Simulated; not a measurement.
**Si2C (singlet): trial inputs and their diagnosis at a displaced geometry (v1)**

4 inputs are run for Si2C (singlet) as typed; the log has to tell whether the result can be used and what must change.

The runs use an electronic-structure code, Gaussian basis; the settings change from run to run.

12 further runs of the same task are left out: 3 that didn't finish, 9 set aside as unsound or not needed.

**1. The system**

The geometry is a PBE0/def2-TZVP stationary point (not a proven minimum) with its atoms shifted at random (size 0.040 Å).

3 atoms, charge 0, spin multiplicity 1.

Atoms are counted from 1 here; the program's logs count them from 0.

Bond lengths: C1–Si2 1.672 Å, C1–Si3 1.759 Å. Angles: Si2–C1–Si3 119.1°.

**2. Input 1**

in.yaml reads:

```yaml
crystal:
  periodic: [false, false, false]
  atoms:
    - {symbol: C, position_ang: [-0.019071, -0.715887, 0.026742]}
    - {symbol: Si, position_ang: [-0.019904, 0.123419, 1.472769]}
    - {symbol: Si, position_ang: [0.028060, 0.182729, -1.484205]}
basis:
  gaussian: {orbitals: def2-mTZVP}
correlation: {method: fic_mrcisd_q, electrons: outside_noble_gas, active_space: {window: {electrons: 6, orbitals: 2}}}
```

The run is started by

```
$ dft run in.yaml --threads 1 --pin off --events-out ev --progress --plain --max-ram 2393MiB
```

Standard output:

```text
Functional definition: HF
  name "HF"
  cite "Fock, Z. Phys. 61, 126 (1930) doi:10.1007/BF01340294"
  parent pbe
  exchange = exact_x
  correlation = 0
536 factors; integrals over basis functions are off by at most 1.2e-3 eV
mean field evaluation 1: about -16747.6757 eV, gradient 3.9e1 eV
mean field evaluation 2: about -16747.6774 eV, gradient 3.9e1 eV
mean field evaluation 4: about -16751.8029 eV, gradient 3.5e0 eV
mean field evaluation 8: about -16751.8647 eV, gradient 1.0e-3 eV
mean field -16751.86465811 eV, -615.6196713637 hartree, gradient 3.8e-6 eV, S^2 0.000000; 0 other end points of the search recorded, 0 dependent functions left out
reference -16751.86465811 eV, -615.6196713637 hartree; 17, 17 occupied and 46, 46 virtual orbitals, 536 factors
Error: 6 electrons in 2 orbitals form no window around the highest filled level of the reference
```

Wall time 0.42 s (1 thread of Arm Neoverse V2, shared host).

Diagnosis: The run stopped with an error. The active window can't be built from these electrons and orbitals. To mend it, choose counts that fit the spin, the electrons and the basis.

**3. Input 2**

in.yaml reads:

```yaml
crystal:
  periodic: [false, false, false]
  atoms:
    - {symbol: C, position_ang: [-0.036038, -1.352812, 0.050534]}
    - {symbol: Si, position_ang: [-0.037613, 0.233225, 2.783092]}
    - {symbol: Si, position_ang: [0.053025, 0.345303, -2.804702]}
basis:
  gaussian: {orbitals: cc-pVDZ}
correlation: {active_space: {ras: {orbitals: [6, 0, 33], electrons: 12, max_holes: 2, max_particles: 2}, fixed_orbitals: true}}
scf: {lower_state_search: off}
output: {forces: true}
```

The command is unchanged.

Standard output, shortened:

```text
Functional definition: HF
  name "HF"
  cite "Fock, Z. Phys. 61, 126 (1930) doi:10.1007/BF01340294"
  parent pbe
[...]
503 factors; integrals over basis functions are off by at most 3.7e-4 eV
[...]
mean field -16740.37896355 eV, -615.1975798741 hartree, gradient 1.3e-6 eV, S^2 0.000000; 1 other end points of the search recorded, 0 dependent functions left out
reference -16740.37896355 eV, -615.1975798741 hartree; 17, 17 occupied and 33, 33 virtual orbitals, 503 factors
state -16746.66182815 eV, -615.4284708894 hartree
[...]
Total energy: -16746.66182815 eV, -615.4284708894 hartree
Atom 0 at    -0.036038    -1.352812     0.050534 Å, force     0.021768     1.115236     0.464225 eV/Å
Atom 1 at    -0.037613     0.233225     2.783092 Å, force     0.002394    -0.685073    -1.289451 eV/Å
Atom 2 at     0.053025     0.345303    -2.804702 Å, force    -0.024162    -0.430162     0.825226 eV/Å
Dipole moment:    -0.007747     0.146716     0.736991 e Å
Checks for a lower state left out: starts, cluster_reference, orbital_swaps, neighbouring_geometries, increment
```

It took 2.5 s on 1 thread of Arm Neoverse V2, shared host.

Diagnosis: The run converged, which proves nothing about the input. The coordinates are scaled by the bohr-ångström factor. The shortest distance is 3.16 Å, against 1.67 Å in the geometry of step 1. Its energy belongs to another geometry. Fix: restore the coordinates in ångström.

**4. Input 3**

in.yaml reads:

```yaml
crystal:
  periodic: [false, false, false]
  atoms:
    - {symbol: C, position_ang: [-0.019071, -0.715887, 0.026742]}
    - {symbol: Si, position_ang: [-0.019904, 0.123419, 1.472769]}
    - {symbol: Si, position_ang: [0.028060, 0.182729, -1.484205]}
basis:
  gaussian: {orbitals: "6-31G*"}
magnetization: {spin_polarized: false}
correlation: {method: mp2, frozen_orbitals: {C: 9}}
```

Launched as before.

Standard output:

```text
Functional definition: HF
  name "HF"
  cite "Fock, Z. Phys. 61, 126 (1930) doi:10.1007/BF01340294"
  parent pbe
  exchange = exact_x
  correlation = 0
Error: "frozen_orbitals" has no count for Si
```

Run time: 0.03 s. Hardware: 1 thread of Arm Neoverse V2, shared host.

What is wrong: The run was refused. The frozen-orbital counts are incomplete or too large. To mend it, leave frozen_orbitals out, or give each element a count that its core has.

**5. Input 4**

in.yaml reads:

```yaml
crystal:
  periodic: [false, false, false]
  atoms:
    - {symbol: C, position_ang: [-0.019071, -0.715887, 0.026742]}
    - {symbol: Si, position_ang: [-0.019904, 0.123419, 1.472769]}
    - {symbol: Si, position_ang: [0.028060, 0.182729, -1.484205]}
basis:
  gaussian: {orbitals: STO-3G}
magnetization: {spin_polarized: false}
correlation: {method: ccsd_t, frozen_orbitals: {C: 0}}
scf: {lower_state_search: full}
```

Same command.

Standard output:

```text
Functional definition: HF
  name "HF"
  cite "Fock, Z. Phys. 61, 126 (1930) doi:10.1007/BF01340294"
  parent pbe
  exchange = exact_x
  correlation = 0
Error: "frozen_orbitals" has no count for Si
```

It took 0.03 s on 1 thread of Arm Neoverse V2, shared host.

Diagnosis: The run was refused. The frozen-orbital counts are incomplete or too large. Fix: leave frozen_orbitals out, or give each element a count that its core has.

**6. Summary**

| input | level | ended | cause | time |
| --- | --- | --- | --- | --- |
| 1 | MRCISD+Q(6,2)/def2-mTZVP | stopped by an error | the active window can't be built from these electrons and orbitals | 0.42 s |
| 2 | CISD/cc-pVDZ | converged | the coordinates are scaled by the bohr-ångström factor | 2.5 s |
| 3 | MP2 on RHF/6-31G* | refused | the frozen-orbital counts are incomplete or too large | 0.03 s |
| 4 | CCSD(T) on RHF/STO-3G | refused | the frozen-orbital counts are incomplete or too large | 0.03 s |

1 stopped by an error, 1 converged, 2 refused. The input that converges on a wrong geometry or spin is the dangerous one: no error points at it, so geometry and ⟨S²⟩ have to be checked.
